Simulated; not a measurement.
**BH₃Cl (doublet): correlated methods under varied settings at distance B1–H4 along a hydrogen transfer = 1.110 Å**

What do other methods and options give for BH₃Cl (doublet) at this geometry, and how long do they take?

Computed with an electronic-structure code, Gaussian basis. Level: the settings change from run to run.

7 further runs of the same task are left out: 1 for a known fault of the program, 6 that didn't finish.

## Step 1: The system

The geometry derives from fragments relaxed apart (PBE0/def2-TZVP) and kept rigid, so it is no stationary point. A hydrogen atom is moved between rigid fragments.

5 atoms, charge 0, spin multiplicity 2.

Atoms are counted from 1 here; the program's logs count them from 0.

Bond lengths: B1–H2 1.193 Å, B1–H3 1.193 Å, B1–H4 1.110 Å. Angles: H2–B1–H3 120.0°, H2–B1–H4 120.0°, H3–B1–H4 120.0°.

## Step 2: CCSD on ROHF/STO-3G

Input file in.yaml:

```yaml
crystal:
  periodic: [false, false, false]
  atoms:
    - {symbol: B, position_ang: [-2.359054, 0.000000, 0.000000]}
    - {symbol: H, position_ang: [-2.955787, 1.033571, 0.000000]}
    - {symbol: H, position_ang: [-2.955787, -1.033571, 0.000000]}
    - {symbol: H, position_ang: [-1.249054, 0.000000, 0.000000]}
    - {symbol: Cl, position_ang: [0.922946, 0.000000, 0.000000]}
basis:
  gaussian: {orbitals: STO-3G}
magnetization: {spin_polarized: false, initial_magnetization: 1}
correlation: {method: ccsd, electrons: valence, diis_vectors: 4}
scf: {lower_state_search: light}
```

Command:

```
$ dft run in.yaml --threads 1 --pin off --events-out ev --progress --plain --max-ram 2393MiB
```

Output, cut to the lines that bear on the results:

```text
Functional definition: HF
  name "HF"
  cite "Fock, Z. Phys. 61, 126 (1930) doi:10.1007/BF01340294"
  parent pbe
[...]
194 factors; integrals over basis functions are off by at most 2.1e-5 eV
[...]
mean field -13077.89507204 eV, -480.6037793818 hartree, gradient 2.1e-6 eV, S^2 0.750000; 13 other end points of the search recorded, 0 dependent functions left out
[...]
determinant -13077.89507204 eV, -480.6037793818 hartree, with singles and doubles -13079.28676240 eV, -480.6549230593 hartree
determinant -13077.66838265 eV, -480.5954487005 hartree, with singles and doubles -13079.04830135 eV, -480.6461597773 hartree
determinant -13077.65919766 eV, -480.5951111583 hartree, with singles and doubles -13079.03947457 eV, -480.6458353990 hartree
determinant -13077.89507204 eV, -480.6037793818 hartree, with singles and doubles -13079.28678685 eV, -480.6549239579 hartree
determinant -13077.66838265 eV, -480.5954487005 hartree, with singles and doubles -13079.04825358 eV, -480.6461580219 hartree
determinant -13077.65919766 eV, -480.5951111583 hartree, with singles and doubles -13079.03942899 eV, -480.6458337242 hartree
6 core orbitals not correlated: weight in the atoms' cores, before any rotation towards them, 1.000 or more for the frozen orbitals, at most 0.000 for the correlated occupied ones
reference -13077.89507204 eV, -480.6037793818 hartree; 7, 6 occupied and 4, 5 virtual orbitals, 194 factors
second order -0.96249610 eV of doubles, -0.00086959 eV of singles
cycle   1  -1.39171546 eV  change   -6.4e-7 eV  update   4.1e-6
Total energy: -13079.28678750 eV, -480.6549239814 hartree
```

It took 0.42 s on 1 thread of Arm Neoverse V2, shared host.

From the report: correlation -1.3917 eV; T1 0.002; largest double amplitude 0.06.

## Step 3: MP2 on UHF/cc-pVDZ

in.yaml: that of step 2 with these lines changed.

```diff
@@ -9,5 +9,5 @@
 basis:
-  gaussian: {orbitals: STO-3G}
-magnetization: {spin_polarized: false, initial_magnetization: 1}
-correlation: {method: ccsd, electrons: valence, diis_vectors: 4}
-scf: {lower_state_search: light}
+  gaussian: {orbitals: cc-pVDZ}
+magnetization: {spin_polarized: true, initial_magnetization: 1}
+correlation: {method: mp2, electrons: valence}
+scf: {lower_state_search: off}
```

Launched as before.

Output, cut to the lines that bear on the results:

```text
Functional definition: HF
  name "HF"
  cite "Fock, Z. Phys. 61, 126 (1930) doi:10.1007/BF01340294"
  parent pbe
[...]
453 factors; integrals over basis functions are off by at most 1.1e-3 eV
[...]
mean field -13220.67597799 eV, -485.8508808951 hartree, gradient 2.1e-6 eV, S^2 0.757077; 0 other end points of the search recorded, 0 dependent functions left out
6 core orbitals not correlated: weight in the atoms' cores, before any rotation towards them, 1.000 or more for the frozen orbitals, at most 0.000 for the correlated occupied ones
reference -13220.67597799 eV, -485.8508808951 hartree; 7, 6 occupied and 34, 35 virtual orbitals, 453 factors
second order -5.59407070 eV of doubles, -0.00000000 eV of singles
Total energy: -13226.27004869 eV, -486.0564592015 hartree
Checks for a lower state left out: stability, starts, cluster_reference, orbital_swaps, neighbouring_geometries, increment
```

It took 0.24 s on 1 thread of Arm Neoverse V2, shared host.

From the report: ⟨S²⟩ of the determinant 0.757 (pure doublet: 0.75).

## Step 4: CCSD/cc-pVDZ

in.yaml: that of step 3 with these lines changed.

```diff
@@ -11,3 +11,4 @@
 magnetization: {spin_polarized: true, initial_magnetization: 1}
-correlation: {method: mp2, electrons: valence}
-scf: {lower_state_search: off}
+hamiltonian: {xc: {name: PBE0}}
+correlation: {method: ccsd, electrons: valence}
+scf: {lower_state_search: light}
```

The command is unchanged.

Output, cut to the lines that bear on the results:

```text
Functional definition: PBE0
  name "PBE0"
  cite "Adamo & Barone, J. Chem. Phys. 110, 6158 (1999) doi:10.1063/1.478522"
  cite "Perdew, Burke & Ernzerhof, Phys. Rev. Lett. 77, 3865 (1996) doi:10.1103/PhysRevLett.77.3865"
  parent pbe
[...]
453 factors; integrals over basis functions are off by at most 1.1e-3 eV
[...]
mean field -13239.53653416 eV, -486.5439935502 hartree, gradient 6.6e-6 eV, S^2 0.752777; 4 other end points of the search recorded, 0 dependent functions left out
6 core orbitals not correlated: weight in the atoms' cores, before any rotation towards them, 1.000 or more for the frozen orbitals, at most 0.000 for the correlated occupied ones
reference -13220.36050881 eV, -485.8392876167 hartree; 7, 6 occupied and 34, 35 virtual orbitals, 453 factors
second order -5.77964788 eV of doubles, -0.17550339 eV of singles
cycle   1  -6.70181201 eV  change   -7.5e-1 eV  update   5.3e-2
[...]
cycle  10  -6.94910926 eV  change    2.4e-6 eV  update   9.1e-6
Total energy: -13227.30961807 eV, -486.0946626717 hartree
```

Wall time 2.8 s (1 thread of Arm Neoverse V2, shared host).

From the report: ⟨S²⟩ of the determinant 0.753 (pure doublet: 0.75); correlation -6.9491 eV; T1 0.022; largest double amplitude 0.04. The orbitals are Kohn-Sham ones, so correlation energy and T1 don't compare with those on Hartree-Fock orbitals.

## Step 5: CCSDT on UHF/STO-3G

in.yaml: that of step 4 with these lines changed.

```diff
@@ -9,6 +9,4 @@
 basis:
-  gaussian: {orbitals: cc-pVDZ}
+  gaussian: {orbitals: STO-3G}
 magnetization: {spin_polarized: true, initial_magnetization: 1}
-hamiltonian: {xc: {name: PBE0}}
-correlation: {method: ccsd, electrons: valence}
-scf: {lower_state_search: light}
+correlation: {method: ccsdt, electrons: valence}
```

Launched as before.

Output, cut to the lines that bear on the results:

```text
Functional definition: HF
  name "HF"
  cite "Fock, Z. Phys. 61, 126 (1930) doi:10.1007/BF01340294"
  parent pbe
[...]
261 factors; integrals over basis functions are off by at most 4.5e-8 eV
[...]
mean field -13077.89708775 eV, -480.6038534576 hartree, gradient 2.4e-6 eV, S^2 0.750244; 16 other end points of the search recorded, 0 dependent functions left out
determinant -13077.89708775 eV, -480.6038534576 hartree, with singles and doubles -13079.28682141 eV, -480.6549252278 hartree
determinant -13077.66905900 eV, -480.5954735558 hartree, with singles and doubles -13079.04834516 eV, -480.6461613874 hartree
determinant -13077.65987312 eV, -480.5951359808 hartree, with singles and doubles -13079.03951803 eV, -480.6458369961 hartree
determinant -13071.04656422 eV, -480.3521013615 hartree, with singles and doubles -13072.35901111 eV, -480.4003328952 hartree
determinant -13077.89708775 eV, -480.6038534576 hartree, with singles and doubles -13079.28684509 eV, -480.6549260981 hartree
determinant -13077.66905900 eV, -480.5954735558 hartree, with singles and doubles -13079.04829736 eV, -480.6461596306 hartree
determinant -13077.65987312 eV, -480.5951359808 hartree, with singles and doubles -13079.03947239 eV, -480.6458353188 hartree
6 core orbitals not correlated: weight in the atoms' cores, before any rotation towards them, 1.000 or more for the frozen orbitals, at most 0.000 for the correlated occupied ones
reference -13077.89708775 eV, -480.6038534576 hartree; 7, 6 occupied and 4, 5 virtual orbitals, 261 factors
second order -0.96204827 eV of doubles, -0.00000000 eV of singles
cycle   1  -1.24894894 eV  change   -2.9e-1 eV  update   3.8e-2
[...]
cycle  13  -1.39902975 eV  change   -2.0e-8 eV  update   8.8e-7
Total energy: -13079.29611750 eV, -480.6552668527 hartree
```

Wall time 0.99 s (1 thread of Arm Neoverse V2, shared host).

From the report: ⟨S²⟩ of the determinant 0.750 (pure doublet: 0.75); correlation -1.3990 eV; T1 0.002; largest double amplitude 0.06.

## Step 6: BCCD on UHF/cc-pVDZ

in.yaml: that of step 5 with these lines changed.

```diff
@@ -9,4 +9,6 @@
 basis:
-  gaussian: {orbitals: STO-3G}
+  gaussian: {orbitals: cc-pVDZ}
 magnetization: {spin_polarized: true, initial_magnetization: 1}
-correlation: {method: ccsdt, electrons: valence}
+correlation: {method: bccd, electrons: outside_noble_gas}
+scf: {lower_state_search: off}
+output: {forces: true}
```

The command is unchanged.

Output, cut to the lines that bear on the results:

```text
Functional definition: HF
  name "HF"
  cite "Fock, Z. Phys. 61, 126 (1930) doi:10.1007/BF01340294"
  parent pbe
[...]
453 factors; integrals over basis functions are off by at most 1.1e-3 eV
[...]
mean field -13220.67597799 eV, -485.8508808951 hartree, gradient 2.1e-6 eV, S^2 0.757077; 0 other end points of the search recorded, 0 dependent functions left out
6 core orbitals not correlated: weight in the atoms' cores, before any rotation towards them, 1.000 or more for the frozen orbitals, at most 0.000 for the correlated occupied ones
reference -13220.67597799 eV, -485.8508808951 hartree; 7, 6 occupied and 34, 35 virtual orbitals, 453 factors
second order -5.59407070 eV of doubles, -0.00000000 eV of singles
cycle   1  -6.44498853 eV  change   -8.5e-1 eV  update   5.5e-2
[...]
cycle  15  -6.68772383 eV  change    7.9e-8 eV  update   7.2e-8
[...]
Total energy: -13227.36370182 eV, -486.0966502129 hartree
Atom 0 at    -2.359054     0.000000     0.000000 Å, force    -2.888270     0.000000     0.000000 eV/Å
Atom 1 at    -2.955787     1.033571     0.000000 Å, force    -0.148605     0.303147     0.000000 eV/Å
Atom 2 at    -2.955787    -1.033571     0.000000 Å, force    -0.148605    -0.303147    -0.000000 eV/Å
Atom 3 at    -1.249054     0.000000     0.000000 Å, force     2.857804     0.000000     0.000000 eV/Å
Atom 4 at     0.922946     0.000000     0.000000 Å, force     0.327675    -0.000000     0.000000 eV/Å
Dipole moment:    -0.087640     0.000000    -0.000000 e Å
Checks for a lower state left out: starts, cluster_reference, orbital_swaps, neighbouring_geometries, increment
```

Wall time 3.9 s (1 thread of Arm Neoverse V2, shared host).

From the report: ⟨S²⟩ of the determinant 0.757 (pure doublet: 0.75); correlation -6.6877 eV; largest double amplitude 0.04.

## Step 7: HF/def2-mTZVP

in.yaml: that of step 6 with these lines changed.

```diff
@@ -9,6 +9,6 @@
 basis:
-  gaussian: {orbitals: cc-pVDZ}
-magnetization: {spin_polarized: true, initial_magnetization: 1}
-correlation: {method: bccd, electrons: outside_noble_gas}
-scf: {lower_state_search: off}
-output: {forces: true}
+  gaussian: {orbitals: def2-mTZVP}
+magnetization: {spin_polarized: false, initial_magnetization: 1}
+hamiltonian: {xc: hf}
+scf: {lower_state_search: light}
+output: {forces: true, orbitals: {seedname: orbitals}}
```

Launched as before.

Output, cut to the lines that bear on the results:

```text
Functional definition: HF
  name "HF"
  cite "Fock, Z. Phys. 61, 126 (1930) doi:10.1007/BF01340294"
  parent pbe
[...]
469 factors; integrals over basis functions are off by at most 1.0e-3 eV
[...]
mean field -13220.80341239 eV, -485.8555640227 hartree, gradient 3.0e-6 eV, S^2 0.750000; 3 other end points of the search recorded, 0 dependent functions left out
[...]
reference -13220.80341239 eV, -485.8555640227 hartree; 13, 12 occupied and 37, 38 virtual orbitals, 469 factors
Total energy: -13220.80341239 eV, -485.8555640227 hartree
Atom 0 at    -2.359054     0.000000     0.000000 Å, force    -2.709355    -0.000000    -0.000000 eV/Å
Atom 1 at    -2.955787     1.033571     0.000000 Å, force     0.134324    -0.219252    -0.000000 eV/Å
Atom 2 at    -2.955787    -1.033571     0.000000 Å, force     0.134324     0.219252     0.000000 eV/Å
Atom 3 at    -1.249054     0.000000     0.000000 Å, force     1.849730    -0.000000    -0.000000 eV/Å
Atom 4 at     0.922946     0.000000     0.000000 Å, force     0.590977    -0.000000    -0.000000 eV/Å
Dipole moment:    -0.065425    -0.000000    -0.000000 e Å
```

It took 0.6 s on 1 thread of Arm Neoverse V2, shared host.

## Step 8: BCCD(T) on ROHF/cc-pVDZ

in.yaml: that of step 7 with these lines changed.

```diff
@@ -9,6 +9,5 @@
 basis:
-  gaussian: {orbitals: def2-mTZVP}
+  gaussian: {orbitals: cc-pVDZ}
 magnetization: {spin_polarized: false, initial_magnetization: 1}
-hamiltonian: {xc: hf}
-scf: {lower_state_search: light}
-output: {forces: true, orbitals: {seedname: orbitals}}
+correlation: {method: bccd_t, electrons: valence}
+output: {forces: true}
```

Same command.

Output, cut to the lines that bear on the results:

```text
Functional definition: HF
  name "HF"
  cite "Fock, Z. Phys. 61, 126 (1930) doi:10.1007/BF01340294"
  parent pbe
[...]
453 factors; integrals over basis functions are off by at most 1.1e-3 eV
[...]
mean field -13220.56043978 eV, -485.8466349444 hartree, gradient 4.0e-6 eV, S^2 0.750000; 13 other end points of the search recorded, 0 dependent functions left out
[...]
determinant -13220.56043978 eV, -485.8466349444 hartree, with singles and doubles -13227.36443643 eV, -486.0966772092 hartree
determinant -13220.26432169 eV, -485.8357528050 hartree, with singles and doubles -13227.04698605 eV, -486.0850111228 hartree
determinant -13220.25143277 eV, -485.8352791460 hartree, with singles and doubles -13227.03525833 eV, -486.0845801370 hartree
determinant -13220.56043978 eV, -485.8466349444 hartree, with singles and doubles -13227.36441796 eV, -486.0966765304 hartree
[...]
reference -13220.56043978 eV, -485.8466349444 hartree; 7, 6 occupied and 34, 35 virtual orbitals, 453 factors
second order -5.64939377 eV of doubles, -0.07815069 eV of singles
cycle   1  -6.80430909 eV  change   -3.3e-4 eV  update   1.9e-3
[...]
cycle  11  -6.80300389 eV  change    1.9e-8 eV  update   1.3e-7
perturbative correction -0.08604043 eV, -0.0031619275 hartree
[...]
Total energy: -13227.44948410 eV, -486.0998026535 hartree
Atom 0 at    -2.359054     0.000000     0.000000 Å, force    -2.901600     0.000000     0.000000 eV/Å
Atom 1 at    -2.955787     1.033571     0.000000 Å, force    -0.155291     0.321768     0.000000 eV/Å
Atom 2 at    -2.955787    -1.033571     0.000000 Å, force    -0.155291    -0.321768    -0.000000 eV/Å
Atom 3 at    -1.249054     0.000000     0.000000 Å, force     2.918856    -0.000000     0.000000 eV/Å
Atom 4 at     0.922946     0.000000     0.000000 Å, force     0.293326    -0.000000    -0.000000 eV/Å
Dipole moment:    -0.092466    -0.000000    -0.000000 e Å
```

Run time: 10 s. Hardware: 1 thread of Arm Neoverse V2, shared host.

From the report: correlation -6.8890 eV; largest double amplitude 0.04.

## Step 9: CCSD on ROHF/def2-mTZVP

in.yaml: that of step 8 with these lines changed.

```diff
@@ -9,5 +9,6 @@
 basis:
-  gaussian: {orbitals: cc-pVDZ}
+  gaussian: {orbitals: def2-mTZVP, point_charges: [{charge: 1.00, position_ang: [3.964, -0.408, -0.079]}]}
 magnetization: {spin_polarized: false, initial_magnetization: 1}
-correlation: {method: bccd_t, electrons: valence}
-output: {forces: true}
+correlation: {method: ccsd, electrons: outside_noble_gas}
+accuracy: high
+scf: {lower_state_search: light}
```

The command is unchanged.

Output, cut to the lines that bear on the results:

```text
Functional definition: HF
  name "HF"
  cite "Fock, Z. Phys. 61, 126 (1930) doi:10.1007/BF01340294"
  parent pbe
[...]
898 factors; integrals over basis functions are off by at most 4.0e-9 eV
[...]
mean field -13220.84459353 eV, -485.8570774019 hartree, gradient 8.0e-8 eV, S^2 0.750000; 12 other end points of the search recorded, 0 dependent functions left out
[...]
determinant -13220.84459353 eV, -485.8570774019 hartree, with singles and doubles -13227.18299345 eV, -486.0900093026 hartree
determinant -13220.78653430 eV, -485.8549437646 hartree, with singles and doubles -13227.07884638 eV, -486.0861819684 hartree
determinant -13220.74445270 eV, -485.8533972942 hartree, with singles and doubles -13227.08600485 eV, -486.0864450372 hartree
determinant -13220.84459353 eV, -485.8570774019 hartree, with singles and doubles -13227.21036169 eV, -486.0910150668 hartree
determinant -13220.78653430 eV, -485.8549437646 hartree, with singles and doubles -13227.07952591 eV, -486.0862069408 hartree
determinant -13220.74445270 eV, -485.8533972942 hartree, with singles and doubles -13227.06608092 eV, -486.0857128465 hartree
6 core orbitals not correlated: weight in the atoms' cores, before any rotation towards them, 1.000 or more for the frozen orbitals, at most 0.000 for the correlated occupied ones
reference -13220.84459353 eV, -485.8570774019 hartree; 7, 6 occupied and 37, 38 virtual orbitals, 898 factors
second order -5.33621546 eV of doubles, -0.07733057 eV of singles
cycle   1  -6.36576755 eV  change    6.0e-7 eV  update   4.1e-6
[...]
cycle  31  -6.36577601 eV  change  -2.9e-10 eV  update  2.6e-10
Total energy: -13227.21036954 eV, -486.0910153552 hartree
```

It took 27 s on 1 thread of Arm Neoverse V2, shared host.

From the report: correlation -6.3658 eV; T1 0.084; largest double amplitude 0.04.

## Step 10: All runs side by side

Where basis and cores are those of an earlier UCCSDT(Q)/cc-pVDZ run (-13227.4716 eV), and the state is the same kind, the miss against it is given.

```tsv
level	correlated	functions	energy (eV)	from UCCSDT(Q) (meV)	time
CCSD on ROHF/STO-3G	valence	17	-13079.2868		0.42 s
MP2 on UHF/cc-pVDZ	valence	47	-13226.2700	1201.5	0.24 s
CCSD/cc-pVDZ (on PBE0 orbitals)	valence	47	-13227.3096	161.9	2.8 s
CCSDT on UHF/STO-3G	valence	17	-13079.2961		0.99 s
BCCD on UHF/cc-pVDZ	outside noble gas	47	-13227.3637	107.8	3.9 s
HF/def2-mTZVP		50	-13220.8034		0.6 s
BCCD(T) on ROHF/cc-pVDZ	valence	47	-13227.4495	22.1	10 s
CCSD on ROHF/def2-mTZVP (beside a point charge)	outside noble gas	50	-13227.2104		27 s
```

## Step 11: Outcome

```
quantity                                                  value
    runs                                                      8
quickest                             MP2 on UHF/cc-pVDZ, 0.24 s
 slowest  CCSD on ROHF/def2-mTZVP (beside a point charge), 27 s
```

In words: Total energies in different bases, with other cores or another treatment of relativity can't be set against each other. CCSD on ROHF/def2-mTZVP (beside a point charge) took 113 times as long as MP2 on UHF/cc-pVDZ; the jobs differ in more than the method. Among the correlated runs with a miss given, it spans +22 to +1202 meV. Cores frozen from Kohn-Sham orbitals shift the total energy.
